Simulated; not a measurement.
# NHS (singlet): one geometry, many settings at distance N1–S2 = 1.897 Å

Aim: run NHS (singlet) at one geometry under a spread of methods and options, and see what each costs and gives.

Computed with an electronic-structure code, Gaussian basis. Level: the settings change from run to run.

23 further runs of the same task are left out: 2 for a known fault of the program, 1 for a mislabelled method, 17 that didn't finish, 3 set aside as unsound or not needed.

### Step 1. The geometry

The geometry derives from a PBE0/def2-TZVP stationary point (not a proven minimum). One bond is set to the value named and the two fragments are kept rigid.

3 atoms, charge 0, spin multiplicity 1.

Atoms are counted from 1 here; the program's logs count them from 0.

Bond lengths: N1–S2 1.897 Å, N1–H3 1.028 Å. Angles: S2–N1–H3 109.6°.

### Step 2. CASCI(2,3)/6-31G

Input file in.yaml:

```yaml
crystal:
  periodic: [false, false, false]
  atoms:
    - {symbol: N, position_ang: [0.000000, -0.151280, 1.275841]}
    - {symbol: S, position_ang: [0.000000, 0.041653, -0.611322]}
    - {symbol: H, position_ang: [0.000000, 0.777169, 1.718081]}
basis:
  gaussian: {orbitals: 6-31G}
correlation: {active_space: {window: {electrons: 2, orbitals: 3}, fixed_orbitals: true, states: [{multiplicity: 1, weights: [1, 1, 0.5]}, {multiplicity: 3, weights: [1]}], root: 0}}
scf: {lower_state_search: light}
```

The run is started by

```console
> dft run in.yaml --threads 1 --pin off --events-out ev --progress --plain --max-ram 2393MiB
```

Standard output:

```text
Functional definition: HF
  name "HF"
  cite "Fock, Z. Phys. 61, 126 (1930) doi:10.1007/BF01340294"
  parent pbe
  exchange = exact_x
  correlation = 0
515 factors; integrals over basis functions are off by at most 1.0e-7 eV
mean field evaluation 1: about -12308.4894 eV, gradient 9.8e0 eV
mean field evaluation 2: about -12308.4910 eV, gradient 9.8e0 eV
mean field evaluation 4: about -12308.8153 eV, gradient 3.8e0 eV
mean field evaluation 8: about -12308.9293 eV, gradient 1.3e-1 eV
mean field evaluation 16: about -12301.4926 eV, gradient 4.2e1 eV
mean field evaluation 32: about -12306.9650 eV, gradient 2.4e-6 eV
mean field evaluation 64: about -12306.9650 eV, gradient 5.7e-2 eV
mean field -12308.92918244 eV, -452.3448041629 hartree, gradient 2.7e-6 eV, S^2 0.000000; 6 other end points of the search recorded, 0 dependent functions left out
reference -12308.92918244 eV, -452.3448041629 hartree; 12, 12 occupied and 12, 12 virtual orbitals, 515 factors
state -12308.96575275 eV, -452.3461480970 hartree
state -12307.51610836 eV, -452.2928746483 hartree
state -12303.86539621 eV, -452.1587134511 hartree
state -12308.16419657 eV, -452.3166914506 hartree
Total energy: -12308.96575275 eV, -452.3461480970 hartree
```

It took 0.3 s on 1 thread of Arm Neoverse V2, shared host.

From the report: 5 determinants; active occupations (of the averaged states) 1.28, 0.57, 0.14.

### Step 3. CCSD(T)/cc-pVDZ

Input file in.yaml:

```yaml
crystal:
  periodic: [false, false, false]
  atoms:
    - {symbol: N, position_ang: [0.000000, -0.151280, 1.275841]}
    - {symbol: S, position_ang: [0.000000, 0.041653, -0.611322]}
    - {symbol: H, position_ang: [0.000000, 0.777169, 1.718081]}
basis:
  gaussian: {orbitals: cc-pVDZ}
magnetization: {spin_polarized: true, initial_magnetization: 0}
hamiltonian: {xc: {name: PBE}}
correlation: {method: ccsd_t, electrons: outside_noble_gas}
scf: {lower_state_search: off}
output: {forces: true}
```

Same command.

Standard output:

```text
Functional definition: PBE
  name "PBE"
  cite "Perdew, Burke & Ernzerhof, Phys. Rev. Lett. 77, 3865 (1996) doi:10.1103/PhysRevLett.77.3865"
  parent pbe
  parameter kappa = 0.804
  parameter beta = 0.06672455060314922
  exchange = pbe_x(kappa = kappa, mu = beta*pi^2/3)
  correlation = pbe_c(beta = beta)
these checks for a lower state are left out or cut short: starts, cluster_reference, orbital_swaps, neighbouring_geometries, increment
373 factors; integrals over basis functions are off by at most 1.3e-3 eV
mean field evaluation 1: about -12322.6079 eV, gradient 4.4e1 eV
mean field evaluation 2: about -12322.6029 eV, gradient 4.4e1 eV
mean field evaluation 4: about -12331.8722 eV, gradient 7.7e0 eV
mean field evaluation 8: about -12332.2496 eV, gradient 3.1e-1 eV
mean field evaluation 16: about -12332.2483 eV, gradient 4.5e-3 eV
mean field evaluation 32: about -12332.3575 eV, gradient 4.4e-6 eV
mean field -12332.35747654 eV, -453.2057780907 hartree, gradient 2.7e-6 eV, S^2 0.559060; 1 other end points of the search recorded, 0 dependent functions left out
6 core orbitals not correlated: weight in the atoms' cores, before any rotation towards them, 1.000 or more for the frozen orbitals, at most 0.000 for the correlated occupied ones
reference -12310.38208129 eV, -452.3981972108 hartree; 6, 6 occupied and 25, 25 virtual orbitals, 373 factors
second order -9.80539297 eV of doubles, -0.40944489 eV of singles
cycle   1  -8.78611153 eV  change     1.4e0 eV  update   1.6e-1
cycle   2  -9.49859244 eV  change   -7.1e-1 eV  update   7.6e-2
cycle   3  -9.62843029 eV  change   -1.3e-1 eV  update   2.7e-2
cycle   4  -9.65821205 eV  change   -3.0e-2 eV  update   1.9e-2
cycle   5  -9.67929509 eV  change   -2.1e-2 eV  update   1.5e-2
cycle   6  -9.68354029 eV  change   -4.2e-3 eV  update   1.3e-2
cycle   7  -9.70017156 eV  change   -1.7e-2 eV  update   1.1e-2
cycle   8  -9.72407904 eV  change   -2.4e-2 eV  update   8.5e-3
cycle   9  -9.72651260 eV  change   -2.4e-3 eV  update   6.5e-3
cycle  10  -9.74216632 eV  change   -1.6e-2 eV  update   4.3e-3
cycle  11  -9.75046078 eV  change   -8.3e-3 eV  update   3.1e-3
cycle  12  -9.74458542 eV  change    5.9e-3 eV  update   1.9e-3
cycle  13  -9.74877628 eV  change   -4.2e-3 eV  update   1.1e-3
cycle  14  -9.74933409 eV  change   -5.6e-4 eV  update   5.4e-4
cycle  15  -9.74910515 eV  change    2.3e-4 eV  update   2.7e-4
cycle  16  -9.74942399 eV  change   -3.2e-4 eV  update   1.3e-4
cycle  17  -9.74956751 eV  change   -1.4e-4 eV  update   5.3e-5
cycle  18  -9.74956555 eV  change    2.0e-6 eV  update   2.5e-5
cycle  19  -9.74959696 eV  change   -3.1e-5 eV  update   1.6e-5
cycle  20  -9.74961403 eV  change   -1.7e-5 eV  update   8.3e-6
cycle  21  -9.74961432 eV  change   -2.9e-7 eV  update   3.8e-6
cycle  22  -9.74962167 eV  change   -7.4e-6 eV  update   2.6e-6
cycle  23  -9.74962847 eV  change   -6.8e-6 eV  update   1.5e-6
cycle  24  -9.74963017 eV  change   -1.7e-6 eV  update   7.7e-7
cycle  25  -9.74963049 eV  change   -3.1e-7 eV  update   3.9e-7
cycle  26  -9.74963013 eV  change    3.5e-7 eV  update   2.1e-7
cycle  27  -9.74963008 eV  change    5.3e-8 eV  update   1.1e-7
perturbative correction -0.63217931 eV, -0.0232321612 hartree
the calculation of the forces begins
Total energy: -12320.76389068 eV, -452.7797216689 hartree
Atom 0 at     0.000000    -0.151280     1.275841 Å, force    -0.000000    -1.032841    -4.139968 eV/Å
Atom 1 at     0.000000     0.041653    -0.611322 Å, force     0.000000    -0.017206     4.550418 eV/Å
Atom 2 at     0.000000     0.777169     1.718081 Å, force    -0.000000     1.050047    -0.410450 eV/Å
Dipole moment:     0.000000     0.304678     0.044563 e Å
Checks for a lower state left out: starts, cluster_reference, orbital_swaps, neighbouring_geometries, increment
```

Wall time 4.5 s (1 thread of Arm Neoverse V2, shared host).

From the report: ⟨S²⟩ of the determinant 0.559 (pure singlet: 0.00); correlation -10.3818 eV; T1 0.091; largest double amplitude 0.14. The determinant is far from a pure spin state, so its energy mixes those of several spin states (harmless only where they are near-degenerate, as at dissociation). The orbitals are Kohn-Sham ones, so correlation energy and T1 don't compare with those on Hartree-Fock orbitals.

### Step 4. CASSCF(4,5)/cc-pVDZ

Input file in.yaml:

```yaml
crystal:
  periodic: [false, false, false]
  atoms:
    - {symbol: N, position_ang: [0.000000, -0.151280, 1.275841]}
    - {symbol: S, position_ang: [0.000000, 0.041653, -0.611322]}
    - {symbol: H, position_ang: [0.000000, 0.777169, 1.718081]}
basis:
  gaussian: {orbitals: cc-pVDZ}
correlation: {active_space: {window: {electrons: 4, orbitals: 5}, states: [{multiplicity: 1, weights: [0.5, 0.5, 0.5, 0.5]}, {multiplicity: 3, weights: [1]}], root: 3}}
```

The command is unchanged.

Standard output:

```text
Functional definition: HF
  name "HF"
  cite "Fock, Z. Phys. 61, 126 (1930) doi:10.1007/BF01340294"
  parent pbe
  exchange = exact_x
  correlation = 0
691 factors; integrals over basis functions are off by at most 1.7e-7 eV
mean field evaluation 1: about -12310.1480 eV, gradient 1.3e1 eV
mean field evaluation 2: about -12310.1499 eV, gradient 1.3e1 eV
mean field evaluation 4: about -12310.6397 eV, gradient 4.2e0 eV
mean field evaluation 8: about -12310.7535 eV, gradient 1.9e-1 eV
mean field evaluation 16: about -12310.7535 eV, gradient 2.5e-6 eV
mean field evaluation 32: about -12308.5607 eV, gradient 1.8e-4 eV
mean field evaluation 64: about -12308.5607 eV, gradient 5.5e-3 eV
mean field -12310.75345594 eV, -452.4118449773 hartree, gradient 2.6e-6 eV, S^2 0.000000; 6 other end points of the search recorded, 0 dependent functions left out
reference -12310.75345594 eV, -452.4118449773 hartree; 12, 12 occupied and 25, 25 virtual orbitals, 691 factors
state -12312.61982607 eV, -452.4804328148 hartree
state -12310.44890611 eV, -452.4006529775 hartree
state -12309.44498765 eV, -452.3637596546 hartree
state -12308.49665668 eV, -452.3289091345 hartree
state -12312.98532530 eV, -452.4938646637 hartree
Total energy: -12308.49665668 eV, -452.3289091345 hartree
```

It took 2.4 s on 1 thread of Arm Neoverse V2, shared host.

From the report: 100 determinants; active occupations (of the averaged states) 1.72, 1.19, 1.00, 0.08, 0.01.

### Step 5. NEVPT4(SD)(2,6)/6-31G

Input file in.yaml:

```yaml
crystal:
  periodic: [false, false, false]
  atoms:
    - {symbol: N, position_ang: [0.000000, -0.151280, 1.275841]}
    - {symbol: S, position_ang: [0.000000, 0.041653, -0.611322]}
    - {symbol: H, position_ang: [0.000000, 0.777169, 1.718081]}
basis:
  gaussian: {orbitals: 6-31G}
correlation: {method: fic_nevpt4_sd, electrons: valence, active_space: {window: {electrons: 2, orbitals: 6}}}
accuracy: high
```

Same command.

Standard output:

```text
Functional definition: HF
  name "HF"
  cite "Fock, Z. Phys. 61, 126 (1930) doi:10.1007/BF01340294"
  parent pbe
  exchange = exact_x
  correlation = 0
527 factors; integrals over basis functions are off by at most 4.0e-9 eV
mean field evaluation 1: about -12308.4885 eV, gradient 9.8e0 eV
mean field evaluation 2: about -12308.4909 eV, gradient 9.8e0 eV
mean field evaluation 4: about -12308.8152 eV, gradient 3.8e0 eV
mean field evaluation 8: about -12308.9293 eV, gradient 1.3e-1 eV
mean field evaluation 16: about -12289.2171 eV, gradient 2.7e1 eV
mean field evaluation 32: about -12306.9684 eV, gradient 1.4e-2 eV
mean field evaluation 64: about -12306.9650 eV, gradient 5.8e-2 eV
mean field evaluation 96: about -12308.9292 eV, gradient 8.9e-8 eV
mean field -12308.92918247 eV, -452.3448041639 hartree, gradient 8.9e-8 eV, S^2 0.000000; 6 other end points of the search recorded, 0 dependent functions left out; unrestricted orbitals would lower it
reference -12308.92918247 eV, -452.3448041639 hartree; 12, 12 occupied and 12, 12 virtual orbitals, 527 factors
state -12310.95965269 eV, -452.4194225683 hartree
state -12310.95965269 eV, -452.4194225683 hartree; corrected -12315.10530790 eV, -452.5717725870 hartree
WARN: 1 active orbitals are nearly empty or full. The corrections depend on them more than the energy does, and are more stable in an active space without them
Total energy: -12315.10530790 eV, -452.5717725870 hartree
```

It took 4.2 s on 1 thread of Arm Neoverse V2, shared host.

From the report: 20 determinants; active occupations 1.62, 0.38, 0.00, 0.00, 0.00, 0.00. The report marks this result as in doubt.

(Continued in part 2 of 2.)
